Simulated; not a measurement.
**Skutterudite CoSb3, formation enthalpy**

Reference value: -0.17 eV/atom (measured, 298 K, no zero-point or thermal correction; as tabulated in Zhang et al. (2018), doi:10.1038/s41524-018-0065-z).

```tsv
level (code)	value (eV/atom)
LDA	?
PBE	-0.178
PBEsol	?
revPBE	-0.160
RPBE	-0.152
PBE-D4	?
PBEsol-D3(BJ)	-0.252
rVV10	?
r²SCAN	-0.149
r²SCAN+rVV10	-0.159
HSE06	-0.163
PBE0	-0.180
```

Task: Complete the blanks.

Result: 
- LDA, value (eV/atom): -0.246
- PBEsol, value (eV/atom): -0.223
- PBE-D4, value (eV/atom): -0.212
- rVV10, value (eV/atom): -0.112

Differences against the reference: LDA -0.076 eV/atom, PBE -0.008 eV/atom, PBEsol -0.053 eV/atom, revPBE +0.010 eV/atom, RPBE +0.018 eV/atom, PBE-D4 -0.042 eV/atom, PBEsol-D3(BJ) -0.082 eV/atom, rVV10 +0.058 eV/atom, r²SCAN +0.021 eV/atom, r²SCAN+rVV10 +0.011 eV/atom, HSE06 +0.007 eV/atom, PBE0 -0.010 eV/atom.

Once the reference is moved by up to 0.050 eV/atom (a margin picked here for doubts on the reference and the settings, and for temperature and zero-point motion) and values within 0.010 eV/atom count as equal, the nearest can be HSE06 (+0.007 eV/atom), PBE (-0.008 eV/atom), PBE0 (-0.010 eV/atom), revPBE (+0.010 eV/atom), r²SCAN+rVV10 (+0.011 eV/atom), RPBE (+0.018 eV/atom), r²SCAN (+0.021 eV/atom), PBE-D4 (-0.042 eV/atom), PBEsol (-0.053 eV/atom) or rVV10 (+0.058 eV/atom).

The reference isn't brought to a static lattice, while the calculations are for one, so the differences are not the levels' errors alone.  Density-functional levels without +SOC have no spin–orbit coupling, which shifts binding energies of heavy elements. PBE, revPBE, RPBE: an element that serves as reference has a cell well above its measured volume. Each level is taken at its own relaxed cell. Cutoffs and k meshes differ between the levels. The program's density-functional and Hartree–Fock values are scalar-relativistic unless marked +SOC, with PAW data made under PBE.

Differences are worked out from the printed values.
